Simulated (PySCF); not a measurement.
# C3H6: electronic structure in real space

For C3H6, the scripts below compute its lowest excited states, see where an electron leaves and enters and pull one bond apart with RHF, UHF and CASSCF.

Program: PySCF 2.14.0. Level of theory: levels as typed in each script, gas phase, geometry from GFN2-xTB. These are calculated values, not measurements.

### Step 1. Where the work starts

SMILES `C1CC1`, 9 atoms, charge 0, spin multiplicity 1.

Bond lengths: C1–C2 1.497 Å, C1–C3 1.497 Å, C1–H4 1.079 Å, C1–H5 1.079 Å, C2–C3 1.497 Å, C2–H6 1.079 Å, C2–H7 1.079 Å, C3–H8 1.079 Å, C3–H9 1.079 Å. Angles: C2–C1–C3 60.0°, C2–C1–H4 118.3°, C2–C1–H5 118.3°, C3–C1–H4 118.3°, C3–C1–H5 118.3°, H4–C1–H5 113.6°, C1–C2–C3 60.0°, C1–C2–H6 118.3°, C1–C2–H7 118.3°, C3–C2–H6 118.3°, C3–C2–H7 118.3°, H6–C2–H7 113.6°, C1–C3–C2 60.0°, C1–C3–H8 118.3°, C1–C3–H9 118.3°, C2–C3–H8 118.3°, C2–C3–H9 118.3°, H8–C3–H9 113.6°.

As a file:

```
C    -0.64450   -0.57546    0.00002
C    -0.17606    0.84587   -0.00006
C     0.82062   -0.27046    0.00007
H    -1.08586   -0.96905   -0.90305
H    -1.08590   -0.96916    0.90284
H    -0.29628    1.42499   -0.90289
H    -0.29691    1.42475    0.90301
H     1.38238   -0.45537    0.90293
H     1.38223   -0.45583   -0.90297
```

### Step 2. Excited states (LC-wPBE/def2-svp)

input.py

```python
import numpy as np
from pyscf import gto, scf, dft, tdscf
from pyscf.scf import atom_ks, atom_hf
from scipy.linalg import block_diag

def solve(mol, dm0=None, hcore=None):
    mf = (dft.UKS if mol.spin else dft.RKS)(mol, xc='lc_wpbe')
    mf.grids.level = 3
    mf = mf.density_fit(auxbasis='def2-universal-jkfit')
    mf.conv_tol, mf.max_cycle = 1e-8, 80
    if hcore is not None:
        mf.get_hcore = lambda *args: hcore
    mf.kernel(dm0)
    if not mf.converged:
        mf = mf.newton().run(mf.mo_coeff, mf.mo_occ, max_cycle=30)
    assert mf.converged, 'SCF not converged'
    return mf

mol = gto.M(atom='''
C     -0.64450    -0.57546     0.00002
C     -0.17606     0.84587    -0.00006
C      0.82062    -0.27046     0.00007
H     -1.08586    -0.96905    -0.90305
H     -1.08590    -0.96916     0.90284
H     -0.29628     1.42499    -0.90289
H     -0.29691     1.42475     0.90301
H      1.38238    -0.45537     0.90293
H      1.38223    -0.45583    -0.90297
''', basis='def2-svp', charge=0, spin=0, verbose=4)
mf = solve(mol)
td = mf.TDDFT()
td.nstates, td.singlet, td.conv_tol = 4, True, 1e-5
td.kernel()
td.analyze()
x, y = np.array([p[0] for p in td.xy]), np.array([p[1] + 0 * p[0] for p in td.xy])
f, mu = td.oscillator_strength(), td.transition_dipole()
nto = [td.get_nto(state=i + 1, verbose=4) for i in range(len(td.e))]
# spherically averaged free atoms, for the promolecule
atm = atom_ks.get_atm_nrks(mol, xc='lc_wpbe')
pro = block_diag(*[(atm[a[0]][2] * atm[a[0]][3]) @ atm[a[0]][2].T for a in mol._atom])
np.savez('result.npz', e=td.e, f=f, ok=td.converged, w=[n[0] for n in nto], nto=[n[1] for n in nto], x=x, y=y, c=mf.mo_coeff, occ=mf.mo_occ, eps=mf.mo_energy, pro=pro, mu=mu)
```

Run with:

```console
> OMP_NUM_THREADS=1 python input.py
```

Standard output:

```text
[ENV] PYSCF_TMPDIR <dir>
[ENV] PYSCF_MAX_MEMORY 1375
[INPUT] verbose = 4
[INPUT] num. atoms = 9
[INPUT] num. electrons = 24
[INPUT] charge = 0
[INPUT] spin (= nelec alpha-beta = 2S) = 0
[INPUT] symmetry False subgroup None
[INPUT] Mole.unit = angstrom
[INPUT] Symbol           X                Y                Z      unit          X                Y                Z       unit  Magmom
[INPUT]  1 C     -0.644500000000  -0.575460000000   0.000020000000 AA   -1.217928487282  -1.087461795642   0.000037794522 Bohr   0.0
[INPUT]  2 C     -0.176060000000   0.845870000000  -0.000060000000 AA   -0.332705181491   1.598462636986  -0.000113383567 Bohr   0.0
[INPUT]  3 C      0.820620000000  -0.270460000000   0.000070000000 AA    1.550747052341  -0.511095327650   0.000132280829 Bohr   0.0
[INPUT]  4 H     -1.085860000000  -0.969050000000  -0.903050000000 AA   -2.051978009620  -1.831239101010  -1.706517176788 Bohr   0.0
[INPUT]  5 H     -1.085900000000  -0.969160000000   0.902840000000 AA   -2.052053598665  -1.831446970883   1.706120334302 Bohr   0.0
[INPUT]  6 H     -0.296280000000   1.424990000000  -0.902890000000 AA   -0.559888056186   2.692840830244  -1.706214820609 Bohr   0.0
[INPUT]  7 H     -0.296910000000   1.424750000000   0.903010000000 AA   -0.561078583645   2.692387295974   1.706441587743 Bohr   0.0
[INPUT]  8 H      1.382380000000  -0.455370000000   0.902930000000 AA    2.612319600076  -0.860524585343   1.706290409654 Bohr   0.0
[INPUT]  9 H      1.382230000000  -0.455830000000  -0.902970000000 AA    2.612036141158  -0.861393859360  -1.706365998699 Bohr   0.0

nuclear repulsion = 76.1472446096931
number of shells = 36
number of NR pGTOs = 114
number of NR cGTOs = 72
basis = def2-svp
ecp = {}

******** <class 'pyscf.df.df_jk.DFRKS'> ********
method = DFRKS
initial guess = minao
damping factor = 0
level_shift factor = 0
DIIS = <class 'pyscf.scf.diis.CDIIS'>
diis_start_cycle = 1
diis_space = 8
diis_damp = 0
SCF conv_tol = 1e-08
SCF conv_tol_grad = None
SCF max_cycles = 80
direct_scf = False
XC library pyscf.dft.libxc version 7.0.0
    S. Lehtola, C. Steigemann, M. J.T. Oliveira, and M. A.L. Marques.,  SoftwareX 7, 1–5 (2018)
XC functionals = lc_wpbe
    O. A. Vydrov and G. E. Scuseria.,  J. Chem. Phys. 125, 234109 (2006)
radial grids:
    Treutler-Ahlrichs [JCP 102, 346 (1995); DOI:10.1063/1.469408] (M4) radial grids

becke partition: Becke, JCP 88, 2547 (1988); DOI:10.1063/1.454033
pruning grids: <function nwchem_prune at 0xfdf4ea1fb060>
grids dens level: 3
symmetrized grids: False
atomic radii adjust function: <function treutler_atomic_radii_adjust at 0xfdf4ea1fafc0>
small_rho_cutoff = 0
Set gradient conv threshold to 0.0001
Initial guess from minao.
tot grids = 101208
******** <class 'pyscf.df.df.DF'> ********
auxbasis = auxmol.basis = def2-universal-jkfit
init E= -118.22974765319
  HOMO = -0.349038016830314  LUMO = 0.100981856605066  gap/eV = 12.24566
cycle= 1 E= -117.733444455686  delta_E= 0.496  |g|= 0.157  |ddm|= 2.82
  HOMO = -0.404651451191447  LUMO = 0.166950990884787  gap/eV = 15.55409
cycle= 2 E= -117.741993841452  delta_E= -0.00855  |g|= 0.0443  |ddm|= 0.221
  HOMO = -0.421499637691942  LUMO = 0.164539139367122  gap/eV = 15.94693
cycle= 3 E= -117.742466739273  delta_E= -0.000473  |g|= 0.0249  |ddm|= 0.0593
  HOMO = -0.414145021610194  LUMO = 0.166626924963527  gap/eV = 15.80361
cycle= 4 E= -117.742626968634  delta_E= -0.00016  |g|= 0.00162  |ddm|= 0.0221
  HOMO = -0.414264107186438  LUMO = 0.166630341884315  gap/eV = 15.80694
cycle= 5 E= -117.742627940672  delta_E= -9.72e-07  |g|= 0.000246  |ddm|= 0.00247
  HOMO = -0.414301762780562  LUMO = 0.166617423650275  gap/eV = 15.80762
cycle= 6 E= -117.742627973657  delta_E= -3.3e-08  |g|= 3.54e-05  |ddm|= 0.000722
  HOMO = -0.414295055376982  LUMO = 0.166620809188085  gap/eV = 15.80753
cycle= 7 E= -117.742627974454  delta_E= -7.97e-10  |g|= 3.79e-06  |ddm|= 0.000152
  HOMO = -0.414294158758942  LUMO = 0.166621161608489  gap/eV = 15.80751
Extra cycle  E= -117.742627974462  delta_E= -8.47e-12  |g|= 1.26e-06  |ddm|= 1.42e-05
converged SCF energy = -117.742627974462

******** <class 'pyscf.tdscf.rks.TDDFT'> for <class 'pyscf.df.df_jk.DFRKS'> ********
nstates = 4 singlet
deg_eia_thresh = 1.000e-03
wfnsym = None
conv_tol = 1e-05
eigh lindep = 1e-12
eigh level_shift = 0
eigh max_cycle = 100

Excitation energies (eV)
[ 9.9184695   9.9194187  10.00799532 10.00892398]

** Singlet excitation energies and oscillator strengths **
Excited State   1:      9.91847 eV    125.00 nm  f=0.0000
      12 -> 14        0.70002
Excited State   2:      9.91942 eV    124.99 nm  f=0.0000
      11 -> 14       -0.70002
Excited State   3:     10.00800 eV    123.89 nm  f=0.0121
      12 -> 13        0.69822
Excited State   4:     10.00892 eV    123.87 nm  f=0.0121
      11 -> 13       -0.69821

** Transition electric dipole moments (AU) **
state          X           Y           Z        Dip. S.      Osc.
  1         0.0005     -0.0000      0.0000      0.0000      0.0000
  2        -0.0002     -0.0006      0.0000      0.0000      0.0000
  3         0.2193     -0.0362     -0.0001      0.0494      0.0121
  4        -0.0362     -0.2194     -0.0001      0.0494      0.0121

** Transition velocity dipole moments (imaginary part, AU) **
state          X           Y           Z        Dip. S.      Osc.
  1         0.0002      0.0000      0.0000      0.0000      0.0000
  2        -0.0001     -0.0003      0.0000      0.0000      0.0000
  3         0.0880     -0.0145     -0.0000      0.0080      0.0144
  4        -0.0145     -0.0881     -0.0000      0.0080      0.0144

** Transition magnetic dipole moments (imaginary part, AU) **
state          X           Y           Z
  1        -0.0817     -0.4856      0.0001
  2        -0.4858      0.0817     -0.0002
  3         0.0015      0.0006     -0.0001
  4         0.0012     -0.0008      0.0001
State 1: 9.91847 eV  NTO largest component 0.9906043453105929
    occ-NTO: 0.999688 (MO #12)
    vir-NTO: 0.994691 (MO #14)
State 2: 9.91942 eV  NTO largest component 0.9905958556997262
    occ-NTO: 0.999689 (MO #11)
    vir-NTO: 0.994687 (MO #14)
State 3: 10.008 eV  NTO largest component 0.9873215719820901
    occ-NTO: 0.999553 (MO #12)
    vir-NTO: 0.993814 (MO #13)
State 4: 10.0089 eV  NTO largest component 0.9873008411922441
    occ-NTO: 0.999556 (MO #11)
    vir-NTO: 0.993811 (MO #13)
Spherically averaged atomic KS for {'C', 'H'}

******** <class 'pyscf.scf.atom_ks.AtomSphAverageRKS'> ********
method = AtomSphAverageRKS
initial guess = vsap
damping factor = 0
level_shift factor = 0
diis_start_cycle = 1
diis_space = 12
SCF conv_tol = 1e-09
SCF conv_tol_grad = None
SCF max_cycles = 50
direct_scf = True
direct_scf_tol = 1e-13
XC library pyscf.dft.libxc version 7.0.0
    S. Lehtola, C. Steigemann, M. J.T. Oliveira, and M. A.L. Marques.,  SoftwareX 7, 1–5 (2018)
XC functionals = lc_wpbe
    O. A. Vydrov and G. E. Scuseria.,  J. Chem. Phys. 125, 234109 (2006)
radial grids:
    Treutler-Ahlrichs [JCP 102, 346 (1995); DOI:10.1063/1.469408] (M4) radial grids

becke partition: Becke, JCP 88, 2547 (1988); DOI:10.1063/1.454033
pruning grids: <function nwchem_prune at 0xfdf4ea1fb060>
grids dens level: 3
symmetrized grids: False
atomic radii adjust function: <function treutler_atomic_radii_adjust at 0xfdf4ea1fafc0>
User specified grid scheme (100, 434)
small_rho_cutoff = 0
Set gradient conv threshold to 3.16228e-05
tot grids = 24752
init E= 38.6591660234812
cycle= 1 E= 38.6416940108563  delta_E= -0.0175  |g|=    0  |ddm|= 0.457
cycle= 2 E= 38.6398980854195  delta_E= -0.0018  |g|=    0  |ddm|= 0.0922
cycle= 3 E= 38.6396974178503  delta_E= -0.000201  |g|=    0  |ddm|= 0.0446
cycle= 4 E= 38.6396745545873  delta_E= -2.29e-05  |g|=    0  |ddm|= 0.012
cycle= 5 E= 38.6396719039321  delta_E= -2.65e-06  |g|=    0  |ddm|= 0.00479
cycle= 6 E= 38.6396715953178  delta_E= -3.09e-07  |g|=    0  |ddm|= 0.00148
cycle= 7 E= 38.6396715592779  delta_E= -3.6e-08  |g|=    0  |ddm|= 0.00054
cycle= 8 E= 38.6396715550654  delta_E= -4.21e-09  |g|=    0  |ddm|= 0.000177
cycle= 9 E= 38.6396715545549  delta_E= -5.11e-10  |g|=    0  |ddm|= 3.28e-05
Extra cycle  E= 38.6396715545132  delta_E= -4.18e-11  |g|=    0  |ddm|= 1.83e-05
Atomic HF for atom  C  converged. SCF energy = 38.6396715545132

******** <class 'pyscf.scf.atom_ks.AtomSphAverageRKS'> ********
method = AtomSphAverageRKS
initial guess = vsap
damping factor = 0
level_shift factor = 0
diis_start_cycle = 1
diis_space = 12
SCF conv_tol = 1e-09
SCF conv_tol_grad = None
SCF max_cycles = 50
direct_scf = True
direct_scf_tol = 1e-13
XC library pyscf.dft.libxc version 7.0.0
    S. Lehtola, C. Steigemann, M. J.T. Oliveira, and M. A.L. Marques.,  SoftwareX 7, 1–5 (2018)
XC functionals = lc_wpbe
    O. A. Vydrov and G. E. Scuseria.,  J. Chem. Phys. 125, 234109 (2006)
radial grids:
    Treutler-Ahlrichs [JCP 102, 346 (1995); DOI:10.1063/1.469408] (M4) radial grids

becke partition: Becke, JCP 88, 2547 (1988); DOI:10.1063/1.454033
pruning grids: <function nwchem_prune at 0xfdf4ea1fb060>
grids dens level: 3
symmetrized grids: False
atomic radii adjust function: <function treutler_atomic_radii_adjust at 0xfdf4ea1fafc0>
User specified grid scheme (100, 434)
small_rho_cutoff = 0
Set gradient conv threshold to 3.16228e-05
tot grids = 26240
init E= 75.7659359299777
cycle= 1 E= 75.7605723290214  delta_E= -0.00536  |g|=    0  |ddm|= 0.154
cycle= 2 E= 75.7604998186222  delta_E= -7.25e-05  |g|=    0  |ddm|= 0.0177
cycle= 3 E= 75.7604990813096  delta_E= -7.37e-07  |g|=    0  |ddm|= 0.00179
cycle= 4 E= 75.7604990740682  delta_E= -7.24e-09  |g|=    0  |ddm|= 0.000177
cycle= 5 E= 75.7604990739973  delta_E= -7.09e-11  |g|=    0  |ddm|= 1.75e-05
Extra cycle  E= 75.7604990739966  delta_E= -6.96e-13  |g|=    0  |ddm|= 1.73e-06
Atomic HF for atom  H  converged. SCF energy = 75.7604990739966
```

It took 1.8 min on 1 thread of Arm Neoverse V2, shared host; peak memory 0.48 GiB.

The free atoms at the end serve only for the promolecule density; their printed energies are not used.

### Step 3. Post-processing

Full linear response singlet states:

```csv
state,energy (eV),f,leading pair's weight
S1,9.92,0.000,0.99
S2,9.92,0.000,0.99
S3,10.01,0.012,0.99
S4,10.01,0.012,0.99
```

[end of part 1 of 3]
